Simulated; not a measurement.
**AlSiH+ (quartet): correlated methods under varied settings**

Aim: run AlSiH+ (quartet) at one geometry under a spread of methods and options, and see what each costs and gives.

The runs use an electronic-structure code, Gaussian basis; the settings change from run to run.

21 further runs of the same task are left out: 7 that didn't finish, 14 set aside as unsound or not needed. Runs told in other sessions of the task aren't counted.

## (1) The system

The geometry is a PBE0/def2-TZVP stationary point (not a proven minimum) of the parent state, kept for this charge and spin.

3 atoms, charge 1, spin multiplicity 4.

Atoms are counted from 1 here; the program's logs count them from 0.

Bond lengths: Si1–Al2 2.333 Å, Al2–H3 1.599 Å. Angles: Si1–Al2–H3 180.0°.

## (2) MP2 on ROHF/6-31G*

in.yaml reads:

```yaml
crystal:
  periodic: [false, false, false]
  atoms:
    - {symbol: Si, position_ang: [0.000000, 0.000000, 2.088600]}
    - {symbol: Al, position_ang: [0.000000, 0.000000, -0.244867]}
    - {symbol: H, position_ang: [0.000000, 0.000000, -1.843733]}
basis:
  gaussian: {orbitals: "6-31G*"}
total_charge: 1
magnetization: {spin_polarized: false, initial_magnetization: 3}
correlation: {method: mp2, electrons: outside_noble_gas}
```

Command:

```console
> dft run in.yaml --threads 1 --pin off --events-out ev --progress --plain --max-ram 2393MiB
```

Output:

```text
Functional definition: HF
  name "HF"
  cite "Fock, Z. Phys. 61, 126 (1930) doi:10.1007/BF01340294"
  parent pbe
  exchange = exact_x
  correlation = 0
362 factors; integrals over basis functions are off by at most 1.2e-3 eV
mean field evaluation 1: about -14449.7032 eV, gradient 6.6e0 eV
mean field evaluation 2: about -14449.7238 eV, gradient 6.7e0 eV
mean field evaluation 4: about -14450.5899 eV, gradient 1.7e0 eV
mean field evaluation 8: about -14450.6817 eV, gradient 6.1e-1 eV
mean field evaluation 16: about -14450.7089 eV, gradient 2.1e-6 eV
mean field -14450.70891252 eV, -531.0537574929 hartree, gradient 2.1e-6 eV, S^2 3.750000; 0 other end points of the search recorded, 0 dependent functions left out
10 core orbitals not correlated: weight in the atoms' cores, before any rotation towards them, 1.000 or more for the frozen orbitals, at most 0.000 for the correlated occupied ones
reference -14450.70891252 eV, -531.0537574929 hartree; 5, 2 occupied and 25, 28 virtual orbitals, 362 factors
second order -2.10146639 eV of doubles, -0.02175633 eV of singles
Total energy: -14452.83213523 eV, -531.1317844884 hartree
```

Wall time 0.3 s (1 thread of Arm Neoverse V1, shared host).

## (3) BCCD(T) on UHF/6-31G

in.yaml reads:

```yaml
crystal:
  periodic: [false, false, false]
  atoms:
    - {symbol: Si, position_ang: [0.000000, 0.000000, 2.088600]}
    - {symbol: Al, position_ang: [0.000000, 0.000000, -0.244867]}
    - {symbol: H, position_ang: [0.000000, 0.000000, -1.843733]}
basis:
  gaussian: {orbitals: 6-31G}
total_charge: 1
magnetization: {spin_polarized: true, initial_magnetization: 3}
correlation: {method: bccd_t, electrons: valence}
accuracy: high
output: {forces: true}
```

The command is unchanged.

Output, cut to the lines that bear on the results:

```text
Functional definition: HF
  name "HF"
  cite "Fock, Z. Phys. 61, 126 (1930) doi:10.1007/BF01340294"
  parent pbe
[...]
568 factors; integrals over basis functions are off by at most 3.3e-9 eV
[...]
mean field -14450.09456039 eV, -531.0311804685 hartree, gradient 8.2e-8 eV, S^2 3.755849; 1 other end points of the search recorded, 0 dependent functions left out
determinant -14450.09456039 eV, -531.0311804685 hartree, with singles and doubles -14451.80310515 eV, -531.0939683302 hartree
determinant -14446.87959820 eV, -530.9130327873 hartree, with singles and doubles -14448.45346862 eV, -530.9708714582 hartree
10 core orbitals not correlated: weight in the atoms' cores, before any rotation towards them, 1.000 or more for the frozen orbitals, at most 0.000 for the correlated occupied ones
reference -14450.09456039 eV, -531.0311804685 hartree; 5, 2 occupied and 13, 16 virtual orbitals, 568 factors
second order -1.15028570 eV of doubles, -0.00000000 eV of singles
cycle   1  -1.70530808 eV  change    3.2e-3 eV  update   1.2e-2
[...]
cycle  22  -1.69933026 eV  change  -3.9e-10 eV  update  8.6e-10
perturbative correction -0.05185483 eV, -0.0019056299 hartree
[...]
Total energy: -14451.84574548 eV, -531.0955353335 hartree
Atom 0 at     0.000000     0.000000     2.088600 Å, force     0.000000    -0.000000     0.473381 eV/Å
Atom 1 at     0.000000     0.000000    -0.244867 Å, force    -0.000000    -0.000000    -0.488636 eV/Å
Atom 2 at     0.000000     0.000000    -1.843733 Å, force     0.000000    -0.000000     0.015255 eV/Å
Dipole moment:     0.000000    -0.000000    -0.331435 e Å
```

Run time: 1.7 s. Hardware: 1 thread of Arm Neoverse V1, shared host.

From the report: ⟨S²⟩ of the determinant 3.756 (pure quartet: 3.75); correlation -1.7512 eV; largest double amplitude 0.07.

## (4) HF (UHF)/6-31G

in.yaml, as its differences from that of step 3:

```diff
@@ -10,4 +10,4 @@
 magnetization: {spin_polarized: true, initial_magnetization: 3}
-correlation: {method: bccd_t, electrons: valence}
-accuracy: high
-output: {forces: true}
+hamiltonian: {xc: hf}
+scf: {lower_state_search: off}
+output: {orbitals: {seedname: orbitals}}
```

Same command.

Output:

```text
Functional definition: HF
  name "HF"
  cite "Fock, Z. Phys. 61, 126 (1930) doi:10.1007/BF01340294"
  parent pbe
  exchange = exact_x
  correlation = 0
these checks for a lower state are left out or cut short: stability, starts, cluster_reference, orbital_swaps, neighbouring_geometries, increment
310 factors; integrals over basis functions are off by at most 1.4e-4 eV
mean field evaluation 1: about -14449.1080 eV, gradient 5.9e0 eV
mean field evaluation 2: about -14449.1150 eV, gradient 5.9e0 eV
mean field evaluation 4: about -14449.9610 eV, gradient 1.5e0 eV
mean field evaluation 8: about -14450.0927 eV, gradient 1.9e-1 eV
mean field -14450.09448266 eV, -531.0311776119 hartree, gradient 2.2e-6 eV, S^2 3.755849; 0 other end points of the search recorded, 0 dependent functions left out
reference -14450.09448266 eV, -531.0311776119 hartree; 15, 12 occupied and 13, 16 virtual orbitals, 310 factors
Total energy: -14450.09448266 eV, -531.0311776119 hartree
Checks for a lower state left out: stability, starts, cluster_reference, orbital_swaps, neighbouring_geometries, increment
```

It took 0.18 s on 1 thread of Arm Neoverse V1, shared host.

From the report: ⟨S²⟩ of the determinant 3.756 (pure quartet: 3.75).

## (5) MRCISD+Q(5,8)/6-31G

in.yaml, as its differences from that of step 4:

```diff
@@ -9,5 +9,5 @@
 total_charge: 1
-magnetization: {spin_polarized: true, initial_magnetization: 3}
-hamiltonian: {xc: hf}
+magnetization: {spin_polarized: false, initial_magnetization: 3}
+correlation: {method: fic_mrcisd_q, electrons: valence, active_space: {window: {electrons: 5, orbitals: 8}}}
+accuracy: high
 scf: {lower_state_search: off}
-output: {orbitals: {seedname: orbitals}}
```

The command is unchanged.

Output, cut to the lines that bear on the results:

```text
Functional definition: HF
  name "HF"
  cite "Fock, Z. Phys. 61, 126 (1930) doi:10.1007/BF01340294"
  parent pbe
[...]
568 factors; integrals over basis functions are off by at most 3.3e-9 eV
[...]
mean field -14450.06787260 eV, -531.0301997102 hartree, gradient 6.6e-8 eV, S^2 3.750000; 0 other end points of the search recorded, 0 dependent functions left out
reference -14450.06787260 eV, -531.0301997102 hartree; 15, 12 occupied and 13, 16 virtual orbitals, 568 factors
state -14450.86176036 eV, -531.0593745474 hartree
contracted CI cycle   1: correlation 0.00000000 eV, 0.0000000000 hartree, residual 5.22e0 eV
contracted CI cycle   2: correlation -0.91710566 eV, -0.0337030114 hartree, residual 1.27e0 eV
contracted CI cycle   3: correlation -0.96413460 eV, -0.0354312930 hartree, residual 4.43e-1 eV
[...]
contracted CI cycle   7: correlation -0.96849727 eV, -0.0355916182 hartree, residual 4.01e-3 eV
contracted CI cycle   8: correlation -0.96849761 eV, -0.0355916307 hartree, residual 1.22e-3 eV
contracted CI cycle   9: correlation -0.96849764 eV, -0.0355916320 hartree, residual 3.87e-4 eV
contracted CI cycle  10: correlation -0.96849765 eV, -0.0355916321 hartree, residual 1.14e-4 eV
contracted CI cycle  11: correlation -0.96849765 eV, -0.0355916321 hartree, residual 3.80e-5 eV
contracted CI cycle  12: correlation -0.96849765 eV, -0.0355916321 hartree, residual 1.34e-5 eV
contracted CI cycle  13: correlation -0.96849765 eV, -0.0355916321 hartree, residual 4.55e-6 eV
contracted CI cycle  14: correlation -0.96849765 eV, -0.0355916321 hartree, residual 1.35e-6 eV
state -14450.86176036 eV, -531.0593745474 hartree; corrected -14451.87045544 eV, -531.0964434079 hartree
Total energy: -14451.87045544 eV, -531.0964434079 hartree
Checks for a lower state left out: stability, starts, cluster_reference, orbital_swaps, neighbouring_geometries, increment
```

Run time: 1.8 s. Hardware: 1 thread of Arm Neoverse V1, shared host.

From the report: 160 determinants; active occupations 1.95, 1.00, 0.99, 0.99, 0.04, 0.01, 0.01, 0.01.

## (6) MRCISD+Q(relaxed)(7,6)/6-31G

in.yaml, as its differences from that of step 5:

```diff
@@ -10,4 +10,5 @@
 magnetization: {spin_polarized: false, initial_magnetization: 3}
-correlation: {method: fic_mrcisd_q, electrons: valence, active_space: {window: {electrons: 5, orbitals: 8}}}
+hamiltonian: {pseudopotentials: {relativity: none}}
+correlation: {method: fic_mrcisd_q_relaxed, electrons: valence, active_space: {window: {electrons: 7, orbitals: 6}}}
 accuracy: high
-scf: {lower_state_search: off}
+scf: {lower_state_search: full}
```

Same command.

Output, cut to the lines that bear on the results:

```text
Functional definition: HF
  name "HF"
  cite "Fock, Z. Phys. 61, 126 (1930) doi:10.1007/BF01340294"
  parent pbe
[...]
568 factors; integrals over basis functions are off by at most 3.3e-9 eV
[...]
mean field -14450.06787260 eV, -531.0301997102 hartree, gradient 6.6e-8 eV, S^2 3.750000; 5 other end points of the search recorded, 0 dependent functions left out
reference -14450.06787260 eV, -531.0301997102 hartree; 15, 12 occupied and 13, 16 virtual orbitals, 568 factors
state -14450.57896138 eV, -531.0489818766 hartree
contracted CI cycle   1: correlation 0.00000000 eV, 0.0000000000 hartree, residual 5.66e0 eV
contracted CI cycle   2: correlation -1.10460765 eV, -0.0405935825 hartree, residual 1.50e0 eV
contracted CI cycle   3: correlation -1.20229977 eV, -0.0441837016 hartree, residual 7.36e-1 eV
[...]
contracted CI cycle  11: correlation -1.22655023 eV, -0.0450748896 hartree, residual 1.07e-3 eV
contracted CI cycle  12: correlation -1.22655026 eV, -0.0450748908 hartree, residual 5.01e-4 eV
contracted CI cycle  13: correlation -1.22655027 eV, -0.0450748911 hartree, residual 2.00e-4 eV
contracted CI cycle  14: correlation -1.22655027 eV, -0.0450748911 hartree, residual 9.78e-5 eV
contracted CI cycle  15: correlation -1.22655027 eV, -0.0450748911 hartree, residual 4.71e-5 eV
contracted CI cycle  16: correlation -1.22655027 eV, -0.0450748912 hartree, residual 2.06e-5 eV
contracted CI cycle  17: correlation -1.22655027 eV, -0.0450748912 hartree, residual 8.12e-6 eV
contracted CI cycle  18: correlation -1.22655027 eV, -0.0450748912 hartree, residual 3.13e-6 eV
contracted CI cycle  19: correlation -1.22655027 eV, -0.0450748912 hartree, residual 1.06e-6 eV
state -14450.57896138 eV, -531.0489818766 hartree; corrected -14451.89077299 eV, -531.0971900639 hartree
Total energy: -14451.89077299 eV, -531.0971900639 hartree
```

It took 1.7 s on 1 thread of Arm Neoverse V1, shared host.

From the report: 32 determinants; active occupations 2.00, 1.96, 1.00, 1.00, 1.00, 0.04.

## (7) MRCISD+Q(relaxed)(3,4)/6-31G*

in.yaml reads:

```yaml
crystal:
  periodic: [false, false, false]
  atoms:
    - {symbol: Si, position_ang: [0.000000, 0.000000, 2.088600]}
    - {symbol: Al, position_ang: [0.000000, 0.000000, -0.244867]}
    - {symbol: H, position_ang: [0.000000, 0.000000, -1.843733]}
basis:
  gaussian: {orbitals: "6-31G*"}
total_charge: 1
magnetization: {spin_polarized: false, initial_magnetization: 3}
hamiltonian: {pseudopotentials: {relativity: none}}
correlation: {method: fic_mrcisd_q_relaxed, electrons: outside_noble_gas, active_space: {window: {electrons: 3, orbitals: 4}, states: [{multiplicity: 4, weights: [1, 1, 1]}], root: 0}}
accuracy: high
```

Launched as before.

Output, cut to the lines that bear on the results:

```text
Functional definition: HF
  name "HF"
  cite "Fock, Z. Phys. 61, 126 (1930) doi:10.1007/BF01340294"
  parent pbe
[...]
686 factors; integrals over basis functions are off by at most 3.2e-9 eV
[...]
mean field -14450.70893740 eV, -531.0537584071 hartree, gradient 2.1e-8 eV, S^2 3.750000; 0 other end points of the search recorded, 0 dependent functions left out
reference -14450.70893740 eV, -531.0537584071 hartree; 15, 12 occupied and 25, 28 virtual orbitals, 686 factors
state -14450.41921870 eV, -531.0431114413 hartree
state -14447.25126379 eV, -530.9266912457 hartree
state -14446.79195266 eV, -530.9098118729 hartree
contracted CI cycle   1: correlation 0.00000000 eV, 0.0000000000 hartree, residual 1.05e1 eV
contracted CI cycle   2: correlation -2.81077407 eV, -0.1032940418 hartree, residual 1.89e0 eV
[...]
contracted CI cycle  42: correlation -3.02729762 eV, -0.1112511356 hartree, residual 3.29e-6 eV
contracted CI cycle  43: correlation -3.02729762 eV, -0.1112511356 hartree, residual 8.82e-6 eV
contracted CI cycle  44: correlation -3.02729762 eV, -0.1112511356 hartree, residual 1.77e-6 eV
contracted CI cycle  45: correlation -3.02729762 eV, -0.1112511356 hartree, residual 9.78e-7 eV
contracted CI cycle  46: correlation -3.02729762 eV, -0.1112511356 hartree, residual 3.80e-5 eV
contracted CI cycle  47: correlation -3.02729762 eV, -0.1112511356 hartree, residual 5.25e-7 eV
contracted CI cycle  48: correlation -3.02729762 eV, -0.1112511356 hartree, residual 2.50e-7 eV
contracted CI cycle  49: correlation -3.02729762 eV, -0.1112511356 hartree, residual 5.07e-7 eV
contracted CI cycle  50: correlation -3.02729762 eV, -0.1112511356 hartree, residual 2.04e-7 eV
state -14446.79195266 eV, -530.9098118729 hartree; corrected -14450.26172587 eV, -531.0373236865 hartree
Total energy: -14453.68271459 eV, -531.1630427032 hartree
```

Run time: 2.5 s. Hardware: 1 thread of Arm Neoverse V1, shared host.

From the report: 4 determinants; active occupations (of the averaged states) 1.00, 0.67, 0.67, 0.67.

## (8) CASCI(5,6)/6-31G

in.yaml reads:

```yaml
crystal:
  periodic: [false, false, false]
  atoms:
    - {symbol: Si, position_ang: [0.000000, 0.000000, 2.088600]}
    - {symbol: Al, position_ang: [0.000000, 0.000000, -0.244867]}
    - {symbol: H, position_ang: [0.000000, 0.000000, -1.843733]}
basis:
  gaussian: {orbitals: 6-31G}
total_charge: 1
magnetization: {spin_polarized: false, initial_magnetization: 3}
correlation: {active_space: {window: {electrons: 5, orbitals: 6}, fixed_orbitals: true, states: [{multiplicity: 4, weights: [1, 0.5, 0.5]}], root: 0}}
```

Same command.

Output:

```text
Functional definition: HF
  name "HF"
  cite "Fock, Z. Phys. 61, 126 (1930) doi:10.1007/BF01340294"
  parent pbe
  exchange = exact_x
  correlation = 0
540 factors; integrals over basis functions are off by at most 5.7e-8 eV
mean field evaluation 1: about -14449.0076 eV, gradient 5.9e0 eV
mean field evaluation 2: about -14449.0141 eV, gradient 5.9e0 eV
mean field evaluation 4: about -14449.9175 eV, gradient 2.1e0 eV
mean field evaluation 8: about -14450.0675 eV, gradient 1.2e-1 eV
mean field -14450.06787257 eV, -531.0301997092 hartree, gradient 6.4e-6 eV, S^2 3.750000; 0 other end points of the search recorded, 0 dependent functions left out
reference -14450.06787257 eV, -531.0301997092 hartree; 15, 12 occupied and 13, 16 virtual orbitals, 540 factors
state -14450.17924069 eV, -531.0342924120 hartree
state -14446.05513975 eV, -530.8827344980 hartree
state -14446.05513975 eV, -530.8827344980 hartree
Total energy: -14450.17924069 eV, -531.0342924120 hartree
```

It took 0.3 s on 1 thread of Arm Neoverse V1, shared host.

From the report: 24 determinants; active occupations (of the averaged states) 1.98, 1.01, 0.75, 0.75, 0.25, 0.25.

## (9) CCSDT(Q)/B on UHF/6-31G

in.yaml reads:

```yaml
crystal:
  periodic: [false, false, false]
  atoms:
    - {symbol: Si, position_ang: [0.000000, 0.000000, 2.088600]}
    - {symbol: Al, position_ang: [0.000000, 0.000000, -0.244867]}
    - {symbol: H, position_ang: [0.000000, 0.000000, -1.843733]}
basis:
  gaussian: {orbitals: 6-31G}
total_charge: 1
magnetization: {spin_polarized: true, initial_magnetization: 3}
hamiltonian: {pseudopotentials: {relativity: none}}
correlation: {method: ccsdt_q_b, electrons: valence}
accuracy: high
```

The command is unchanged.

Output, cut to the lines that bear on the results:

```text
Functional definition: HF
  name "HF"
  cite "Fock, Z. Phys. 61, 126 (1930) doi:10.1007/BF01340294"
  parent pbe
[...]
568 factors; integrals over basis functions are off by at most 3.3e-9 eV
[...]
mean field -14450.09456039 eV, -531.0311804685 hartree, gradient 8.2e-8 eV, S^2 3.755849; 1 other end points of the search recorded, 0 dependent functions left out
determinant -14450.09456039 eV, -531.0311804685 hartree, with singles and doubles -14451.80310515 eV, -531.0939683302 hartree
determinant -14446.87959820 eV, -530.9130327873 hartree, with singles and doubles -14448.45346862 eV, -530.9708714582 hartree
10 core orbitals not correlated: weight in the atoms' cores, before any rotation towards them, 1.000 or more for the frozen orbitals, at most 0.000 for the correlated occupied ones
reference -14450.09456039 eV, -531.0311804685 hartree; 5, 2 occupied and 13, 16 virtual orbitals, 568 factors
second order -1.15028570 eV of doubles, -0.00000000 eV of singles
cycle   1  -1.46020231 eV  change   -3.1e-1 eV  update   7.2e-2
[...]
cycle  27  -1.77674075 eV  change  -3.6e-10 eV  update  5.2e-10
perturbative correction -0.00230761 eV, -0.0000848029 hartree
Total energy: -14451.87360875 eV, -531.0965592898 hartree
```

It took 2.6 s on 1 thread of Arm Neoverse V1, shared host.

From the report: ⟨S²⟩ of the determinant 3.756 (pure quartet: 3.75); correlation -1.7790 eV; T1 0.039; largest double amplitude 0.08.

## (10) MP2 on ROHF/def2-SVPD

in.yaml reads:

```yaml
crystal:
  periodic: [false, false, false]
  atoms:
    - {symbol: Si, position_ang: [0.000000, 0.000000, 2.088600]}
    - {symbol: Al, position_ang: [0.000000, 0.000000, -0.244867]}
    - {symbol: H, position_ang: [0.000000, 0.000000, -1.843733]}
basis:
  gaussian: {orbitals: def2-SVPD}
total_charge: 1
magnetization: {spin_polarized: false, initial_magnetization: 3}
correlation: {method: mp2, electrons: valence}
output: {forces: true}
```

Same command.

Output, cut to the lines that bear on the results:

```text
Functional definition: HF
  name "HF"
  cite "Fock, Z. Phys. 61, 126 (1930) doi:10.1007/BF01340294"
  parent pbe
[...]
521 factors; integrals over basis functions are off by at most 1.0e-3 eV
[...]
mean field -14446.96364644 eV, -530.9161215028 hartree, gradient 1.8e-6 eV, S^2 3.750000; 0 other end points of the search recorded, 0 dependent functions left out
10 core orbitals not correlated: weight in the atoms' cores, before any rotation towards them, 1.000 or more for the frozen orbitals, at most 0.000 for the correlated occupied ones
reference -14446.96364644 eV, -530.9161215028 hartree; 5, 2 occupied and 41, 44 virtual orbitals, 521 factors
second order -2.49414258 eV of doubles, -0.02085296 eV of singles
[...]
Total energy: -14449.47864198 eV, -531.0085458842 hartree
Atom 0 at     0.000000     0.000000     2.088600 Å, force     0.000000    -0.000000    -0.524146 eV/Å
Atom 1 at     0.000000     0.000000    -0.244867 Å, force    -0.000000     0.000000    -0.164024 eV/Å
Atom 2 at     0.000000     0.000000    -1.843733 Å, force     0.000000     0.000000     0.688170 eV/Å
Dipole moment:     0.000000     0.000000    -0.301634 e Å
```

It took 0.9 s on 1 thread of Arm Neoverse V1, shared host.

## (11) All runs side by side


| level | correlated | functions | energy (eV) | from FCI (meV) | time |
| --- | --- | --- | --- | --- | --- |
| MP2 on ROHF/6-31G* | outside noble gas | 40 | -14452.8321 |  | 0.3 s |
| BCCD(T) on UHF/6-31G | valence | 28 | -14451.8457 | 28.1 | 1.7 s |
| HF (UHF)/6-31G |  | 28 | -14450.0945 | 1779.4 | 0.18 s |
| MRCISD+Q(5,8)/6-31G | valence | 28 | -14451.8705 |  | 1.8 s |
| MRCISD+Q(relaxed)(7,6)/6-31G | valence | 28 | -14451.8908 |  | 1.7 s |
| MRCISD+Q(relaxed)(3,4)/6-31G* (lowest root of an average) | outside noble gas | 40 | -14453.6827 |  | 2.5 s |
| CASCI(5,6)/6-31G (lowest root of an average) |  | 28 | -14450.1792 |  | 0.3 s |
| CCSDT(Q)/B on UHF/6-31G | valence | 28 | -14451.8736 |  | 2.6 s |
| MP2 on ROHF/def2-SVPD | valence | 56 | -14449.4786 |  | 0.9 s |

## (12) What came out

```
quantity                           value
    runs                               9
quickest          HF (UHF)/6-31G, 0.18 s
 slowest  CCSDT(Q)/B on UHF/6-31G, 2.6 s
```

Total energies in different bases, with other cores or another treatment of relativity can't be set against each other. CCSDT(Q)/B on UHF/6-31G took 15 times as long as HF (UHF)/6-31G; the jobs differ in more than the method. Hartree-Fock, CASSCF and CASCI lack dynamic correlation by design.
